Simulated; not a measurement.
Q: Nb3Sn (A15 (Cr3Si type), space group No. 223) is relaxed with DFT-LDA with PAW potentials. What lattice parameters of the conventional cell result?

A: a = 5.221 Å.

Measured, for comparison: a (Å) 5.289 [temperature not stated; as given in arXiv:2406.00817] against 5.221. The calculation is for a static lattice.

Space group Pm-3n (A15 (Cr3Si type)). The cell was relaxed with LDA under the symmetry of its start. The run is not spin-polarised. Scalar-relativistic: spin–orbit coupling is off unless named, which matters more the heavier the elements.

Potentials: the later of the program's two PAW sets.
